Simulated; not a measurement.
# AlH (triplet): correlated methods under varied settings at distance Al1–H2 = 1.605 Å, part 2 of 2

Gaussian basis; the settings change from run to run. Earlier steps stand in the parts before.

## 6. CCSDTQ on UHF/6-31G*

Input file in.yaml:

```yaml
crystal:
  periodic: [false, false, false]
  atoms:
    - {symbol: Al, position_ang: [0.000000, 0.000000, 0.000000]}
    - {symbol: H, position_ang: [0.000000, 0.000000, 1.604550]}
basis:
  gaussian: {orbitals: "6-31G*", point_charges: [{charge: -0.50, position_ang: [3.685, 0.650, -0.079]}]}
magnetization: {spin_polarized: true, initial_magnetization: 2}
correlation: {method: ccsdtq, electrons: valence}
accuracy: high
```

Started as:

```
dft run in.yaml --threads 1 --pin off --events-out ev --progress --plain --max-ram 2393MiB
```

Standard output:

```text
Functional definition: HF
  name "HF"
  cite "Fock, Z. Phys. 61, 126 (1930) doi:10.1007/BF01340294"
  parent pbe
  exchange = exact_x
  correlation = 0
327 factors; integrals over basis functions are off by at most 2.4e-9 eV
mean field evaluation 1: about -6595.4699 eV, gradient 4.9e0 eV
mean field evaluation 2: about -6595.4723 eV, gradient 4.9e0 eV
mean field evaluation 4: about -6596.0488 eV, gradient 8.8e-1 eV
mean field evaluation 8: about -6596.0920 eV, gradient 5.0e-3 eV
mean field evaluation 16: about -6595.4699 eV, gradient 4.9e0 eV
mean field evaluation 32: about -6595.8144 eV, gradient 1.9e-2 eV
mean field evaluation 64: about -6595.8157 eV, gradient 4.8e-2 eV
mean field -6596.09204389 eV, -242.4019116212 hartree, gradient 1.9e-8 eV, S^2 2.004934; 5 other end points of the search recorded, 0 dependent functions left out
determinant -6596.09204389 eV, -242.4019116212 hartree, with singles and doubles -6597.14226993 eV, -242.4405067162 hartree
determinant -6595.81445549 eV, -242.3917104358 hartree, with singles and doubles -6596.86928085 eV, -242.4304745527 hartree
determinant -6596.09204389 eV, -242.4019116212 hartree, with singles and doubles -6597.14289303 eV, -242.4405296147 hartree
determinant -6595.81445549 eV, -242.3917104358 hartree, with singles and doubles -6596.86992605 eV, -242.4304982634 hartree
5 core orbitals not correlated: weight in the atoms' cores, before any rotation towards them, 1.000 or more for the frozen orbitals, at most 0.000 for the correlated occupied ones
reference -6596.09204389 eV, -242.4019116212 hartree; 3, 1 occupied and 13, 15 virtual orbitals, 327 factors
second order -0.71610539 eV of doubles, -0.00000000 eV of singles
cycle   1  -0.91428425 eV  change   -2.0e-1 eV  update   4.8e-2
cycle   2  -1.05897397 eV  change   -1.4e-1 eV  update   2.7e-2
cycle   3  -1.07826106 eV  change   -1.9e-2 eV  update   1.1e-2
cycle   4  -1.08252242 eV  change   -4.3e-3 eV  update   4.2e-3
cycle   5  -1.08315852 eV  change   -6.4e-4 eV  update   1.9e-3
cycle   6  -1.08287863 eV  change    2.8e-4 eV  update   4.6e-4
cycle   7  -1.08315551 eV  change   -2.8e-4 eV  update   1.2e-4
cycle   8  -1.08310168 eV  change    5.4e-5 eV  update   4.4e-5
cycle   9  -1.08306388 eV  change    3.8e-5 eV  update   1.7e-5
cycle  10  -1.08308233 eV  change   -1.8e-5 eV  update   6.3e-6
cycle  11  -1.08308366 eV  change   -1.3e-6 eV  update   2.2e-6
cycle  12  -1.08308256 eV  change    1.1e-6 eV  update   1.0e-6
cycle  13  -1.08308273 eV  change   -1.6e-7 eV  update   4.5e-7
cycle  14  -1.08308280 eV  change   -6.6e-8 eV  update   2.1e-7
cycle  15  -1.08308277 eV  change    2.3e-8 eV  update   7.3e-8
cycle  16  -1.08308276 eV  change    1.2e-8 eV  update   2.8e-8
cycle  17  -1.08308275 eV  change    1.4e-8 eV  update   1.4e-8
cycle  18  -1.08308274 eV  change    4.8e-9 eV  update   9.1e-9
cycle  19  -1.08308274 eV  change   5.5e-10 eV  update   3.8e-9
cycle  20  -1.08308274 eV  change   4.6e-11 eV  update   1.5e-9
cycle  21  -1.08308274 eV  change  -3.9e-10 eV  update  6.5e-10
cycle  22  -1.08308274 eV  change  -7.8e-11 eV  update  2.7e-10
Total energy: -6597.17512663 eV, -242.4417141778 hartree
```

It took 2.5 s on 1 thread of Arm Neoverse V1, shared host.

From the report: ⟨S²⟩ of the determinant 2.005 (pure triplet: 2.00); correlation -1.0831 eV; T1 0.029; largest double amplitude 0.07.

## 7. NEVPT2(4,4)/def2-SVP

Input file in.yaml:

```yaml
crystal:
  periodic: [false, false, false]
  atoms:
    - {symbol: Al, position_ang: [0.000000, 0.000000, 0.000000]}
    - {symbol: H, position_ang: [0.000000, 0.000000, 1.604550]}
basis:
  gaussian: {orbitals: def2-SVP}
magnetization: {spin_polarized: false, initial_magnetization: 2}
correlation: {method: sc_nevpt2, electrons: outside_noble_gas, active_space: {window: {electrons: 4, orbitals: 4}, states: [{multiplicity: 3, weights: [0.5, 1, 1, 1]}], root: 0}}
```

Same command.

Standard output:

```text
Functional definition: HF
  name "HF"
  cite "Fock, Z. Phys. 61, 126 (1930) doi:10.1007/BF01340294"
  parent pbe
  exchange = exact_x
  correlation = 0
333 factors; integrals over basis functions are off by at most 1.8e-7 eV
mean field evaluation 1: about -6593.4862 eV, gradient 5.0e0 eV
mean field evaluation 2: about -6593.4873 eV, gradient 5.0e0 eV
mean field evaluation 4: about -6594.0467 eV, gradient 1.0e0 eV
mean field evaluation 8: about -6594.0869 eV, gradient 2.0e-3 eV
mean field evaluation 16: about -6594.0869 eV, gradient 4.6e-6 eV
mean field -6594.08690248 eV, -242.3282240335 hartree, gradient 3.8e-6 eV, S^2 2.000000; 2 other end points of the search recorded, 0 dependent functions left out
reference -6594.08690248 eV, -242.3282240335 hartree; 8, 6 occupied and 15, 17 virtual orbitals, 333 factors
state -6593.91856912 eV, -242.3220378965 hartree
state -6593.87544382 eV, -242.3204530712 hartree
state -6591.07509301 eV, -242.2175420768 hartree
state -6588.80980782 eV, -242.1342943815 hartree
state -6593.91856912 eV, -242.3220378965 hartree; corrected -6594.95309764 eV, -242.3600561184 hartree
state -6593.87544382 eV, -242.3204530712 hartree; corrected -6594.94906571 eV, -242.3599079477 hartree
state -6591.07509301 eV, -242.2175420768 hartree; corrected -6591.85450342 eV, -242.2461848813 hartree
state -6588.80980782 eV, -242.1342943815 hartree; corrected -6590.06462430 eV, -242.1804080369 hartree
Total energy: -6594.95309764 eV, -242.3600561184 hartree
```

It took 0.21 s on 1 thread of Arm Neoverse V1, shared host.

From the report: 8 determinants; active occupations (of the averaged states) 1.66, 1.03, 0.86, 0.46.

## 8. CASSCF(2,3)/STO-3G

Input file in.yaml:

```yaml
crystal:
  periodic: [false, false, false]
  atoms:
    - {symbol: Al, position_ang: [0.000000, 0.000000, 0.000000]}
    - {symbol: H, position_ang: [0.000000, 0.000000, 1.604550]}
basis:
  gaussian: {orbitals: STO-3G}
magnetization: {spin_polarized: false, initial_magnetization: 2}
correlation: {active_space: {window: {electrons: 2, orbitals: 3}, states: [{multiplicity: 3, weights: [1, 1, 1]}], root: 2}}
output: {forces: true}
```

The command is unchanged.

Standard output:

```text
Functional definition: HF
  name "HF"
  cite "Fock, Z. Phys. 61, 126 (1930) doi:10.1007/BF01340294"
  parent pbe
  exchange = exact_x
  correlation = 0
144 factors; integrals over basis functions are off by at most 2.5e-8 eV
mean field evaluation 1: about -6513.7000 eV, gradient 3.0e0 eV
mean field evaluation 2: about -6513.7033 eV, gradient 3.0e0 eV
mean field evaluation 4: about -6514.1363 eV, gradient 1.2e0 eV
mean field evaluation 8: about -6514.1901 eV, gradient 8.0e-5 eV
mean field evaluation 16: about -6513.8898 eV, gradient 3.8e0 eV
mean field -6514.19008670 eV, -239.3920702096 hartree, gradient 7.7e-7 eV, S^2 2.000000; 2 other end points of the search recorded, 0 dependent functions left out
reference -6514.19008670 eV, -239.3920702096 hartree; 8, 6 occupied and 2, 4 virtual orbitals, 144 factors
state -6514.17147873 eV, -239.3913863793 hartree
state -6514.17147873 eV, -239.3913863793 hartree
state -6507.29295357 eV, -239.1386052421 hartree
the calculation of the forces begins
Total energy: -6507.29295357 eV, -239.1386052421 hartree
Atom 0 at     0.000000     0.000000     0.000000 Å, force    -0.000000    -0.000000     3.115068 eV/Å
Atom 1 at     0.000000     0.000000     1.604550 Å, force     0.000000     0.000000    -3.115068 eV/Å
Dipole moment:    -0.000000     0.000000    -0.539994 e Å
```

Wall time 0.09 s (1 thread of Arm Neoverse V1, shared host).

From the report: 9 determinants; active occupations (of the averaged states) 0.67, 0.67, 0.67.

## 9. BCCD on ROHF/STO-3G

Input file in.yaml:

```yaml
crystal:
  periodic: [false, false, false]
  atoms:
    - {symbol: Al, position_ang: [0.000000, 0.000000, 0.000000]}
    - {symbol: H, position_ang: [0.000000, 0.000000, 1.604550]}
basis:
  gaussian: {orbitals: STO-3G}
magnetization: {spin_polarized: false, initial_magnetization: 2}
correlation: {method: bccd, electrons: outside_noble_gas, diis_vectors: 4}
accuracy: high
output: {forces: true}
```

The command is unchanged.

Standard output:

```text
Functional definition: HF
  name "HF"
  cite "Fock, Z. Phys. 61, 126 (1930) doi:10.1007/BF01340294"
  parent pbe
  exchange = exact_x
  correlation = 0
144 factors; integrals over basis functions are off by at most 1.2e-8 eV
mean field evaluation 1: about -6513.6981 eV, gradient 3.0e0 eV
mean field evaluation 2: about -6513.7033 eV, gradient 3.0e0 eV
mean field evaluation 4: about -6514.1360 eV, gradient 1.2e0 eV
mean field evaluation 8: about -6514.1901 eV, gradient 7.7e-5 eV
mean field evaluation 16: about -6514.1391 eV, gradient 1.2e0 eV
mean field evaluation 32: about -6514.1901 eV, gradient 1.2e-8 eV
mean field -6514.19008670 eV, -239.3920702097 hartree, gradient 2.1e-8 eV, S^2 2.000000; 3 other end points of the search recorded, 0 dependent functions left out
mean field evaluation 64: about -6508.8302 eV, gradient 2.7e-2 eV
5 core orbitals not correlated: weight in the atoms' cores, before any rotation towards them, 1.000 or more for the frozen orbitals, at most 0.000 for the correlated occupied ones
reference -6514.19008670 eV, -239.3920702097 hartree; 3, 1 occupied and 2, 4 virtual orbitals, 144 factors
second order -0.37067592 eV of doubles, -0.00902324 eV of singles
cycle   1  -0.53289632 eV  change   -1.5e-1 eV  update   4.1e-2
cycle   2  -0.65038035 eV  change   -1.2e-1 eV  update   2.2e-2
cycle   3  -0.65441148 eV  change   -4.0e-3 eV  update   7.8e-3
cycle   4  -0.65752401 eV  change   -3.1e-3 eV  update   2.4e-3
cycle   5  -0.65553698 eV  change    2.0e-3 eV  update   7.4e-4
cycle   6  -0.65590809 eV  change   -3.7e-4 eV  update   1.8e-4
cycle   7  -0.65591527 eV  change   -7.2e-6 eV  update   5.7e-5
cycle   8  -0.65589913 eV  change    1.6e-5 eV  update   1.6e-5
cycle   9  -0.65590457 eV  change   -5.4e-6 eV  update   6.1e-6
cycle  10  -0.65591027 eV  change   -5.7e-6 eV  update   2.0e-6
cycle  11  -0.65591030 eV  change   -3.0e-8 eV  update   2.2e-7
cycle  12  -0.65591012 eV  change    1.8e-7 eV  update   8.2e-8
cycle  13  -0.65591011 eV  change    1.6e-8 eV  update   3.4e-8
cycle  14  -0.65591010 eV  change    8.1e-9 eV  update   1.8e-8
cycle  15  -0.65591011 eV  change   -1.1e-8 eV  update   8.4e-9
cycle  16  -0.65590997 eV  change    1.4e-7 eV  update   3.0e-8
cycle  17  -0.65590990 eV  change    6.7e-8 eV  update   1.3e-8
cycle  18  -0.65590989 eV  change    8.7e-9 eV  update   3.0e-9
cycle  19  -0.65590989 eV  change   4.5e-10 eV  update  9.3e-10
cycle  20  -0.65590989 eV  change   3.6e-10 eV  update  3.6e-10
the calculation of the forces begins
Total energy: -6514.84599659 eV, -239.4161744535 hartree
Atom 0 at     0.000000     0.000000     0.000000 Å, force     0.000000    -0.000000     1.240308 eV/Å
Atom 1 at     0.000000     0.000000     1.604550 Å, force    -0.000000     0.000000    -1.240308 eV/Å
Dipole moment:    -0.000000     0.000000    -0.352002 e Å
```

It took 0.21 s on 1 thread of Arm Neoverse V1, shared host.

From the report: correlation -0.6559 eV; largest double amplitude 0.10.

## 10. MP2 on ROHF/aug-cc-pVDZ

Input file in.yaml:

```yaml
crystal:
  periodic: [false, false, false]
  atoms:
    - {symbol: Al, position_ang: [0.000000, 0.000000, 0.000000]}
    - {symbol: H, position_ang: [0.000000, 0.000000, 1.604550]}
basis:
  gaussian: {orbitals: aug-cc-pVDZ}
magnetization: {spin_polarized: false, initial_magnetization: 2}
correlation: {method: mp2, electrons: outside_noble_gas}
scf: {lower_state_search: full}
```

Launched as before.

Standard output:

```text
Functional definition: HF
  name "HF"
  cite "Fock, Z. Phys. 61, 126 (1930) doi:10.1007/BF01340294"
  parent pbe
  exchange = exact_x
  correlation = 0
356 factors; integrals over basis functions are off by at most 6.7e-4 eV
mean field evaluation 1: about -6595.3660 eV, gradient 4.9e0 eV
mean field evaluation 2: about -6595.3661 eV, gradient 4.9e0 eV
mean field evaluation 4: about -6596.2311 eV, gradient 1.4e0 eV
mean field evaluation 8: about -6596.3149 eV, gradient 2.6e-4 eV
mean field evaluation 16: about -6596.3147 eV, gradient 9.9e-2 eV
mean field evaluation 32: about -6594.4665 eV, gradient 5.9e0 eV
mean field evaluation 64: about -6596.3091 eV, gradient 4.1e-1 eV
mean field evaluation 96: about -6596.2780 eV, gradient 9.7e-1 eV
mean field -6596.31493057 eV, -242.4101025556 hartree, gradient 1.2e-6 eV, S^2 2.000000; 7 other end points of the search recorded, 0 dependent functions left out
5 core orbitals not correlated: weight in the atoms' cores, before any rotation towards them, 1.000 or more for the frozen orbitals, at most 0.000 for the correlated occupied ones
reference -6596.31493057 eV, -242.4101025556 hartree; 3, 1 occupied and 28, 30 virtual orbitals, 356 factors
second order -0.98614093 eV of doubles, -0.01995098 eV of singles
Total energy: -6597.32102248 eV, -242.4470757513 hartree
```

Wall time 0.42 s (1 thread of Arm Neoverse V1, shared host).

## 11. All runs side by side

 † marks a result that the program doubts.

```tsv
level	correlated	functions	energy (eV)	time
NEVPT2(6,4)/6-31G* (lowest root of an average) †	all	21	-6596.6687	0.21 s
CCSD(T) on ROHF/cc-pVTZ-DK	all	48	-6611.7105	5.5 s
CISD/def2-mTZVP	valence	25	-6597.2677	0.36 s
MRCISD+Q(relaxed)(8,7)/def2-SVP (excited root 2 of an average) †	all	23	-6592.4052	7.5 s
CCSDTQ on UHF/6-31G* (beside a point charge)	valence	21	-6597.1751	2.5 s
NEVPT2(4,4)/def2-SVP (lowest root of an average)	outside noble gas	23	-6594.9531	0.21 s
CASSCF(2,3)/STO-3G (excited root 2 of an average)		10	-6507.2930	0.09 s
BCCD on ROHF/STO-3G	outside noble gas	10	-6514.8460	0.21 s
MP2 on ROHF/aug-cc-pVDZ	outside noble gas	36	-6597.3210	0.42 s
```

## 12. Results

This closing draws on all 2 parts.

| quantity | value |
| --- | --- |
| runs | 9 |
| quickest | CASSCF(2,3)/STO-3G (excited root 2 of an average), 0.09 s |
| slowest | MRCISD+Q(relaxed)(8,7)/def2-SVP (excited root 2 of an average) †, 7.5 s |

Total energies in different bases, with other cores or another treatment of relativity can't be set against each other. MRCISD+Q(relaxed)(8,7)/def2-SVP (excited root 2 of an average) † took 84 times as long as CASSCF(2,3)/STO-3G (excited root 2 of an average); the jobs differ in more than the method.
